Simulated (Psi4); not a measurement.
# SF2 (sulfur difluoride): a chain of runs

Aim: a structure relaxation (HF/6-311G**), then the harmonic vibrations (HF/6-311G**), then the energy (CCSD(T)/cc-pVDZ) of SF2 (sulfur difluoride). 

The results are computed with Psi4 1.11.

**Measured values to compare with.**

NIST CCCBDB quotes, for the gas: dipole moment 1.05 D.

The results are compared with them further down.

### 1 Starting point

The species is SF2 (3 atoms), meant as a singlet with charge 0. As SMILES, `FSF`. Geometry: relaxed at PBE0-D4/def2-TZVP. The run starts from this shape.

Bond lengths: F1–S2 1.590 Å, S2–F3 1.590 Å. Angles: F1–S2–F3 98.6°.

### 2 A structure relaxation at HF/6-311G(d,p) (density fitting) (run 1)

Input file input.dat:

```
memory 1600 MB

molecule molecule1 {
  F
  S 1 1.590365
  F 2 1.59036 1 98.62365
}

set {
  geom_maxiter 60
}

optimize('scf/6-311G**')
print_variables()
```

Launch:

```bash
$ psi4 -n 1 input.dat output.dat
```

output.dat:

```text
[...]
  Running in cs symmetry.
[...]
  Nuclear repulsion =  113.601138216877061
[...]
  Multiplicity = 1
[...]
  Nalpha       = 17
  Nbeta        = 17
[...]
    Number of basis functions: 62
[...]
   @DF-RHF iter   1:  -596.32977170739127   -4.12097e-01   7.99274e-03 ADIIS/DIIS
[...]
   @DF-RHF iter   9:  -596.38008706671371   -1.70530e-12   4.46157e-09 DIIS
[...]
  @DF-RHF Final Energy:  -596.38008706671371
   => Energetics <=
    Nuclear Repulsion Energy =            114.0932016702929275
    One-Electron Energy =               -1054.5137347772404155
    Two-Electron Energy =                 344.0404460402337463
    Total Energy =                       -596.3800870667137133
[...]
 Multipole Moments:
 ------------------------------------------------------------------------------------
     Multipole            Electronic (a.u.)      Nuclear  (a.u.)        Total (a.u.)
 ------------------------------------------------------------------------------------
 L = 1.  Multiply by 2.5417464519 to convert [e a0] to [Debye]
 Dipole X            :          0.1267492           -0.6880624           -0.5613132
 Dipole Y            :          0.1104710           -0.5997027           -0.4892317
 Dipole Z            :          0.0000000            0.0000000            0.0000000
 Magnitude           :                                                    0.7445940
[...]
  -Total Gradient:
     Atom            X                  Y                   Z
    ------   -----------------  -----------------  -----------------
       1        0.000052068309     0.000202936707     0.000000000000
       2       -0.000259834858    -0.000226833400     0.000000000000
       3        0.000207766554     0.000023896696     0.000000000000
[...]
```

Standard output:

```text
Optimizer: Optimization complete!
```

It took 4.2 s on 1 thread of AMD EPYC 7B13 (Zen 3), shared host; peak memory 0.23 GiB.

Steps, from the record of the run:

| step | energy from the first frame kept (eV) | largest force (eV/Å) |
| --- | --- | --- |
| 0 | 0.0000 | 0.2290 |
| 1 | -0.0018 | 0.1116 |
| 2 | -0.0020 | 0.0177 |

After the run. Bond lengths: F1–S2 1.585 Å, S2–F3 1.585 Å. Angles: F1–S2–F3 97.9°.

### 3 Vibrational wavenumbers at HF/6-311G(d,p) (run 2)

Input file f2s.py:

```python
import psi4

psi4.set_memory(1600000000)
psi4.set_num_threads(1)
psi4.core.set_output_file('output.dat', False)

molecule = psi4.geometry("""
0 1
F      0.434009     1.109801     0.361304
S     -0.604576     0.123249    -0.317031
F      0.172323    -1.230799    -0.043056
""")

options = {'basis': '6-311G**', 't': 298.15, 'rotational_symmetry_number': 2, 'scf_type': 'pk'}
psi4.set_options(options)

energy_value = psi4.frequencies('scf', molecule=molecule)
print(f'scf energy: {energy_value:.10f} Eh')
```

Launch:

```bash
$ python f2s.py
```

output.dat:

```text
[...]
  Running in cs symmetry.
[...]
  Nuclear repulsion =  114.093222888265103
[...]
  Multiplicity = 1
[...]
  Nalpha       = 17
  Nbeta        = 17
[...]
    Number of basis functions: 62
[...]
   @RHF iter   1:  -596.33028289522667   -3.91641e-01   7.98270e-03 DIIS/ADIIS
[...]
  -Total Gradient:
     Atom            X                  Y                   Z
    ------   -----------------  -----------------  -----------------
       1        0.000215271423     0.000158424610     0.000000000000
       2       -0.000361557855     0.000064880767     0.000000000000
       3        0.000146286435    -0.000223305377     0.000000000000
[...]
   @RHF iter  11:  -596.38020833424503   -5.68434e-13   2.93268e-09 DIIS
[...]
  @RHF Final Energy:  -596.38020833424503
   => Energetics <=
    Nuclear Repulsion Energy =            114.0932228882651032
    One-Electron Energy =               -1054.5136300304445740
    Two-Electron Energy =                 344.0401988079344164
    Total Energy =                       -596.3802083342450260
[...]
  ==> Harmonic Vibrational Analysis <==
[...]
  Freq [cm^-1]                 384.9165            872.2691            897.8512
[...]
  IR activ [km/mol]            10.9041             161.7273            101.8562
[...]
  Total E_0, Enthalpy at 0 [K]                                                         -596.37529880 [Eh]
[...]
  Total H, Enthalpy at  298.15 [K]                                                     -596.37108337 [Eh]
[...]
  Total G, Gibbs energy at  298.15 [K]                                                 -596.40022713 [Eh]
[...]
```

On the terminal:

```text
Warning: used thermodynamics relations inappropriate for low-frequency modes: ['384.9165']
scf energy: -596.3802083342 Eh
```

It took 10 s on 1 thread of AMD EPYC 7B13 (Zen 3), shared host; peak memory 0.25 GiB.

### 4 A single-point energy at CCSD(T)/cc-pVDZ (run 3)

Input file f2s.sdf:

```

     RDKit          3D

  3  2  0  0  0  0  0  0  0  0999 V2000
    0.4340    1.1098    0.3613 F   0  0  0  0  0  0  0  0  0  0  0  0
   -0.6046    0.1232   -0.3170 S   0  0  0  0  0  0  0  0  0  0  0  0
    0.1723   -1.2308   -0.0431 F   0  0  0  0  0  0  0  0  0  0  0  0
  2  1  1  0
  3  2  1  0
M  END
$$$$
```

Input file run.py:

```python
import psi4
from rdkit import Chem

psi4.set_memory('1600 MB')
psi4.set_num_threads(1)
psi4.core.set_output_file('run.log', False)

rd = Chem.SDMolSupplier('f2s.sdf', removeHs=False, sanitize=False)[0]
xyz = rd.GetConformer().GetPositions()
atoms = '\n'.join(f'{a.GetSymbol()} {x:.4f} {y:.4f} {z:.4f}' for a, (x, y, z) in zip(rd.GetAtoms(), xyz))
geom = psi4.geometry('0 1\n' + atoms + '')

psi4.set_options(dict(basis='cc-pVDZ', scf_type='pk', freeze_core='true'))

energy_value, wavefunction = psi4.energy('ccsd(t)', return_wfn=True)
print(f'total energy {energy_value:.8f} hartree = {energy_value * 27.211386:.5f} eV')
```

Launch:

```bash
$ python run.py
```

run.log:

```text
[...]
  Running in cs symmetry.
[...]
  Nuclear repulsion =  114.094032789100140
[...]
  Multiplicity = 1
[...]
  Nalpha       = 17
  Nbeta        = 17
[...]
    Number of basis functions: 46
[...]
   @RHF iter   1:  -596.28620862664377   -3.80783e-01   9.46020e-03 DIIS/ADIIS
[...]
   @RHF iter  11:  -596.33292743310449   -1.13687e-12   7.75166e-09 DIIS
[...]
  @RHF Final Energy:  -596.33292743310449
   => Energetics <=
    Nuclear Repulsion Energy =            114.0940327891001402
    One-Electron Energy =               -1054.5116915196749687
    Two-Electron Energy =                 344.0847312974703982
    Total Energy =                       -596.3329274331044871
[...]
 Multipole Moments:
 ------------------------------------------------------------------------------------
     Multipole            Electronic (a.u.)      Nuclear  (a.u.)        Total (a.u.)
 ------------------------------------------------------------------------------------
 L = 1.  Multiply by 2.5417464519 to convert [e a0] to [Debye]
 Dipole X            :          0.2178106           -0.8982536           -0.6804430
 Dipole Y            :         -0.0393460            0.1617750            0.1224290
 Dipole Z            :          0.0000000            0.0000000            0.0000000
 Magnitude           :                                                    0.6913693
[...]
      * MP2 total energy                      = -596.833075686811867
[...]
      * CCSD total energy                     = -596.848967901176024
[...]
      * CCSD(T) total energy                  = -596.859641898885116
```

The script printed:

```text
total energy -596.85964190 hartree = -16241.37810 eV
```

Run time: 6 s. Hardware: 1 thread of AMD EPYC 7B13 (Zen 3), shared host; peak memory 0.32 GiB.

### 5 Summary of results

```
                                                                     quantity             value
                                  run 1, HF/6-311G**: total energy at the end     -596.38009 Eh
                                            run 1, HF/6-311G**: dipole moment            1.89 D
                                              run 1, HF/6-311G**: HOMO energy         -10.91 eV
                                              run 1, HF/6-311G**: LUMO energy           2.23 eV
                                            run 1, HF/6-311G**: HOMO–LUMO gap          13.14 eV
                                             run 2, HF/6-311G**: total energy     -596.38021 Eh
                                              run 2, HF/6-311G**: LUMO energy           2.22 eV
                                            run 2, HF/6-311G**: HOMO–LUMO gap          13.13 eV
                               run 2, HF/6-311G**: lowest harmonic wavenumber          385 cm⁻¹
                              run 2, HF/6-311G**: highest harmonic wavenumber          898 cm⁻¹
                                        run 2, HF/6-311G**: zero-point energy       12.9 kJ/mol
run 2, HF/6-311G**: ideal-gas entropy at 298.15 K (symmetry number 2 as used)  61.3 cal/(mol K)
                                         run 3, CCSD(T)/cc-pVDZ: total energy     -596.85964 Eh
                  run 3, CCSD(T)/cc-pVDZ: HOMO energy (Hartree–Fock orbitals)         -10.75 eV
                  run 3, CCSD(T)/cc-pVDZ: LUMO energy (Hartree–Fock orbitals)           2.98 eV
                run 3, CCSD(T)/cc-pVDZ: HOMO–LUMO gap (Hartree–Fock orbitals)          13.73 eV
          run 3, CCSD(T)/cc-pVDZ: correlation energy (7 core orbitals frozen)        -526.7 mEh
                                       run 3, CCSD(T)/cc-pVDZ: (T) correction        -10.67 mEh
                                        run 3, CCSD(T)/cc-pVDZ: T1 diagnostic             0.013
```

**Reading.** The optimisation (run 1, HF/6-311G**) took 3 steps and changed the energy by -0.002 eV. All 3 modes (run 2, HF/6-311G**) are real, so the shape is a minimum at this level. At HF/6-311G**: Experiment gives 1.05 D for the dipole moment (NIST CCCBDB), so the computed value is 0.84 D (80 %) too high. The triples (run 3, CCSD(T)/cc-pVDZ) make up 2.0 % of the correlation energy.
